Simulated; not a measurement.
Enthalpy of formation of skutterudite CoSb3: levels of theory against measurement

Reference value: -0.17 eV/atom (measured, 298 K, no zero-point or thermal correction; as tabulated in Zhang et al. (2018), doi:10.1038/s41524-018-0065-z).

```csv
level (code),value (eV/atom)
LDA,___
PBE,-0.178
PBEsol,___
r²SCAN,-0.149
HSE06,-0.163
PBE0,-0.180
```

**Question.** Fill in the missing entries.

**Answer.** 
- LDA, value (eV/atom): -0.246
- PBEsol, value (eV/atom): -0.223

Differences against the reference: LDA -0.076 eV/atom, PBE -0.008 eV/atom, PBEsol -0.053 eV/atom, r²SCAN +0.021 eV/atom, HSE06 +0.007 eV/atom, PBE0 -0.010 eV/atom.

Once the reference is moved by up to 0.050 eV/atom (a margin picked here for doubts on the reference and the settings, and for temperature and zero-point motion) and values within 0.010 eV/atom count as equal, the nearest can be HSE06 (+0.007 eV/atom), PBE (-0.008 eV/atom), PBE0 (-0.010 eV/atom), r²SCAN (+0.021 eV/atom) or PBEsol (-0.053 eV/atom).

The measured value isn't corrected to a static lattice, so vibrations enter the comparison.  Density-functional levels without +SOC have no spin–orbit coupling, which shifts binding energies of heavy elements. PBE: an element that serves as reference has a cell well above its measured volume. HSE06: the ferromagnetic hcp cobalt that serves as reference relaxed to a cell stretched along c (12.0 Å³/atom and c = 4.45 Å, against 10.9 Å³/atom and 4.03 Å in PBE), with a bulk modulus of only 69 GPa. This may be a wrong state, so HSE06's closeness to the measured value may be accidental. Each level is taken at its own relaxed cell. Cutoffs and k meshes differ between the levels. The program's density-functional and Hartree–Fock values are scalar-relativistic unless marked +SOC, with PAW data made under PBE.

Differences are worked out from the printed values.
